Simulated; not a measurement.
With the unnamed program at the PBE+D3(BJ) level (PAW), Hf in the hcp (Mg type) structure (P6_3/mmc) relaxes to a = 3.171 Å, c = 5.017 Å. Hf has 12 nearest neighbours from 3.11 Å (anticuboctahedral).

Electronic character: metallic (no gap).

The bulk modulus is 1120 kbar. The relaxed-ion elastic constants in GPa are C11 = 183, C12 = 77.8, C13 = 69.4, C33 = 207, C44 = 51.7. The elastic constants imply a Debye temperature near 238 K.

Measured, for comparison: V (Å³/atom) 22.30 [static lattice; 0 K; as given in K. Lejaeghere, V. Van Speybroeck, G. Van Oost et al., Critical reviews in solid state and materials sciences (2013), arXiv:1204.2733] against 21.85; B₀ (GPa) 110 [static lattice; 0 K; as given in Vázquez-Parga, Fernández-Martínez, Viñes, J. Chem. Theory Comput. (2023), doi:10.1021/acs.jctc.3c00612] against 112. The calculation is for a static lattice.

Symmetry was held in the PBE+D3(BJ) relaxation. The run is not spin-polarised. The pairwise dispersion correction was not fitted to metals. As this level gives no gap, shear constants depend on the k-mesh and smearing (Fermi–Dirac, 0.1 eV here). Axis ratios of metals converge slowly with the k-mesh, so a and c are less sure than the volume. Scalar-relativistic: spin–orbit coupling is off unless named, which matters more the heavier the elements.

Potentials: the later of the program's two PAW sets.
